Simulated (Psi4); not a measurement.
# S2O (Disulfur monoxide): TPSS/def2-TZVP

Aim: the vertical ionisation energy of S2O (Disulfur monoxide) at TPSS/def2-TZVP, from 2 runs. 

Program for the calculation: Psi4 1.11.

**The experiment to reproduce.**

From NIST CCCBDB, for the gas: dipole moment 1.47 D.

The results are compared with them further down.

**1. The system as given**

The species is S2O (3 atoms), meant as a singlet with charge 0. As SMILES, `O=S=S`. The coordinates come from a PBE0-D4/def2-TZVP relaxation.

Bond lengths: O1–S2 1.453 Å, S2–S3 1.880 Å. Angles: O1–S2–S3 117.8°.

**2. Energy and gradient at TPSS/def2-TZVP**

File os2.py:

```python
import psi4

psi4.set_memory(1600000000)
psi4.set_num_threads(1)
psi4.core.set_output_file('psi4.out', False)

geom = psi4.geometry("""
0 1
O      0.451630     1.204020     0.493170
S      0.529120    -0.205510     0.148940
S     -0.980740    -0.998510    -0.642110
units angstrom
symmetry c1
no_reorient
no_com
""")

psi4.set_options({
    'basis': 'def2-TZVP',
    'reference': 'rks',
    'puream': True,
    'e_convergence': 1e-09,
    'd_convergence': 1e-08,
    'scf_type': 'pk',
    'dft_radial_points': 99,
    'dft_spherical_points': 590,
})

e, wfn = psi4.gradient('tpss', return_wfn=True)
psi4.oeprop(wfn, 'DIPOLE', 'QUADRUPOLE', 'LOWDIN_CHARGES', title='TPSS')
print('gradient / Eh bohr^-1')
print(e.np.round(6))
print(f'energy = {wfn.energy():.10f} Eh')
for k, v in sorted(psi4.core.scalar_variables().items()):
    print(f'{k:45s} {v:18.10f}')
```

Launch:

```sh
$ python os2.py
```

psi4.out, cut to the lines that bear on the results:

```text
[...]
  Running in c1 symmetry.
[...]
  Nuclear repulsion =  142.341724241183584
[...]
  Multiplicity = 1
[...]
  Nalpha       = 20
  Nbeta        = 20
[...]
    Number of basis functions: 105
[...]
   @RKS iter   1:  -871.49152655160060    2.00761e-01   7.86931e-03 DIIS/ADIIS
[...]
   @RKS iter  13:  -871.70804543282406   -2.27374e-11   9.02144e-09 DIIS
[...]
    Orbital Energies [Eh]
    ---------------------
    Doubly Occupied:
       1A    -88.496470     2A    -88.384209     3A    -18.928991
       4A     -7.863872     5A     -7.766021     6A     -5.843118
       7A     -5.842457     8A     -5.837115     9A     -5.744814
      10A     -5.744231    11A     -5.736780    12A     -1.022798
      13A     -0.763577    14A     -0.558872    15A     -0.422630
      16A     -0.419253    17A     -0.413447    18A     -0.291847
      19A     -0.275103    20A     -0.255458
[...]
  @RKS Final Energy:  -871.70804543282406
   => Energetics <=
    Nuclear Repulsion Energy =            142.3417242411835844
    One-Electron Energy =               -1485.9852978488015651
    Two-Electron Energy =                 531.9853063422658579
    DFT Exchange-Correlation Energy =     -60.0497781674718922
    Empirical Dispersion Energy =           0.0000000000000000
    VV10 Nonlocal Energy =                  0.0000000000000000
    Total Energy =                       -871.7080454328240648
[...]
  -Total Gradient:
     Atom            X                  Y                   Z
    ------   -----------------  -----------------  -----------------
       1        0.000421626488    -0.026239968390    -0.006800828590
       2       -0.012470905062     0.018951405911     0.000233165393
       3        0.012032828542     0.007260243429     0.006553822614
[...]
 Multipole Moments:
 ------------------------------------------------------------------------------------
     Multipole            Electronic (a.u.)      Nuclear  (a.u.)        Total (a.u.)
 ------------------------------------------------------------------------------------
 L = 1.  Multiply by 2.5417464519 to convert [e a0] to [Debye]
 Dipole X            :          6.9810483           -6.8273537            0.1536946
 Dipole Y            :         17.7062601          -18.2021444           -0.4958843
 Dipole Z            :          7.3831671           -7.4556499           -0.0724827
 Magnitude           :                                                    0.5241918
 L = 2.  Multiply by 1.3450342976 to convert [e a0^2] to [Debye ang]
 Quadrupole XX       :        -98.7290774           76.7809650          -21.9481124
 Quadrupole XY       :        -65.3097390           65.2747811           -0.0349579
[...]
```

The script printed:

```text
gradient / Eh bohr^-1
[[ 0.000422 -0.02624  -0.006801]
 [-0.012471  0.018951  0.000233]
 [ 0.012033  0.00726   0.006554]]
energy = -871.7080454328 Eh
CURRENT ENERGY                                   -871.7080454328
CURRENT REFERENCE ENERGY                         -871.7080454328
DD SOLVATION ENERGY                                 0.0000000000
DFT FUNCTIONAL TOTAL ENERGY                      -871.7080454328
DFT TOTAL ENERGY                                 -871.7080454328
DFT VV10 ENERGY                                     0.0000000000
DFT XC ENERGY                                     -60.0497781675
GRID ELECTRONS ALPHA                               19.9999998989
GRID ELECTRONS BETA                                19.9999998989
GRID ELECTRONS TOTAL                               39.9999997977
NUCLEAR REPULSION ENERGY                          142.3417242412
ONE-ELECTRON ENERGY                             -1485.9852978488
PCM POLARIZATION ENERGY                             0.0000000000
PE ENERGY                                           0.0000000000
SCF ITERATION ENERGY                             -871.7080454328
SCF ITERATIONS                                     13.0000000000
SCF TOTAL ENERGY                                 -871.7080454328
TWO-ELECTRON ENERGY                               531.9853063423
XC GRID RADIAL POINTS                              99.0000000000
XC GRID SPHERICAL POINTS                          590.0000000000
XC GRID TOTAL POINTS                           163234.0000000000
```

Run time: 23 s. Hardware: 1 thread of Intel Xeon 6975P-C (Granite Rapids), shared host; peak memory 0.65 GiB.

**3. The doublet cation at the same level**

File os2.xyz:

```xyz
3
OS2
O      0.451630     1.204020     0.493170
S      0.529120    -0.205510     0.148940
S     -0.980740    -0.998510    -0.642110
```

File os2_ase.py:

```python
import numpy as np
from ase.calculators.psi4 import Psi4
from ase.io import read

a = read('os2.xyz')
calc = Psi4(atoms=a, method='tpss', basis='def2-TZVP', memory='1600MB', num_threads=1, charge=1, multiplicity=2, label='calc', reference='uks')
calc.psi4.set_options({'puream': True, 'e_convergence': 1e-09, 'd_convergence': 1e-08, 'scf_type': 'pk', 'dft_radial_points': 99, 'dft_spherical_points': 590, 'maxiter': 100})
a.calc = calc

forces = a.get_forces()
print(f'energy: {a.get_potential_energy():.6f} eV')
print('forces / eV A^-1')
print(np.round(forces, 5))
```

Launch:

```sh
$ python os2_ase.py
```

calc.dat, cut to the lines that bear on the results:

```text
[...]
  Running in c1 symmetry.
[...]
  Nuclear repulsion =  142.341724241183584
[...]
  Multiplicity = 2
[...]
  Nalpha       = 20
  Nbeta        = 19
[...]
    Number of basis functions: 105
[...]
   @UKS iter   1:  -871.11603064515964    5.76257e-01   7.43096e-03 ADIIS/DIIS
[...]
   @UKS iter  17:  -871.32575657089546   -4.06999e-11   5.35851e-09 DIIS
[...]
   @S^2 Observed:                7.584349515E-01
[...]
  @UKS Final Energy:  -871.32575657089546
   => Energetics <=
    Nuclear Repulsion Energy =            142.3417242411835844
    One-Electron Energy =               -1474.3667098668333892
    Two-Electron Energy =                 520.4188754454640957
    DFT Exchange-Correlation Energy =     -59.7196463907097694
    Empirical Dispersion Energy =           0.0000000000000000
    VV10 Nonlocal Energy =                  0.0000000000000000
    Total Energy =                       -871.3257565708954644
[...]
 Multipole Moments:
 ------------------------------------------------------------------------------------
     Multipole            Electronic (a.u.)      Nuclear  (a.u.)        Total (a.u.)
 ------------------------------------------------------------------------------------
 L = 1.  Multiply by 2.5417464519 to convert [e a0] to [Debye]
 Dipole X            :         -0.2240626           -0.0045502           -0.2286127
 Dipole Y            :         -0.7953892           -0.0121305           -0.8075198
 Dipole Z            :         -0.2972263           -0.0049687           -0.3021950
 Magnitude           :                                                    0.8920055
[...]
  -Total Gradient:
     Atom            X                  Y                   Z
    ------   -----------------  -----------------  -----------------
       1       -0.008984020258    -0.005759647288    -0.004983199155
       2       -0.015853899054    -0.015974316725    -0.010335570711
       3        0.024820832145     0.021706362139     0.015304874585
[...]
```

On the terminal:

```text
energy: -23709.981515 eV
forces / eV A^-1
[[ 0.46198  0.29617  0.25625]
 [ 0.81524  0.82143  0.53148]
 [-1.27634 -1.11619 -0.78701]]
```

It took 35 s on 1 thread of Intel Xeon 6975P-C (Granite Rapids), shared host; peak memory 0.67 GiB.

**4. Results**

At TPSS/def2-TZVP:

```
                                          quantity          value
                         singlet S2O: total energy  -871.70805 Eh
                        singlet S2O: dipole moment         1.33 D
                          singlet S2O: HOMO energy       -6.95 eV
                          singlet S2O: LUMO energy       -4.64 eV
                        singlet S2O: HOMO–LUMO gap        2.31 eV
             singlet S2O: largest force on an atom     1.394 eV/Å
                      doublet cation: total energy  -871.32576 Eh
doublet cation: HOMO energy (highest over α and β)      -14.66 eV
 doublet cation: LUMO energy (lowest over α and β)      -13.82 eV
                              doublet cation: ⟨S²⟩          0.758
          doublet cation: largest force on an atom     1.869 eV/Å
vertical ionisation energy (to the doublet cation)      10.403 eV
```

The vertical ionisation energy comes to 10.40 eV (1004 kJ/mol). The largest force (singlet S2O) is 1.39 eV/Å: the shape isn't a stationary point for this species at this level. −ε(HOMO) before ionisation, 6.95 eV, is 3.45 eV below this ionisation energy. At TPSS/def2-TZVP: The measured dipole moment is 1.47 D (NIST CCCBDB); the computed value is 0.14 D (9 %) too low.
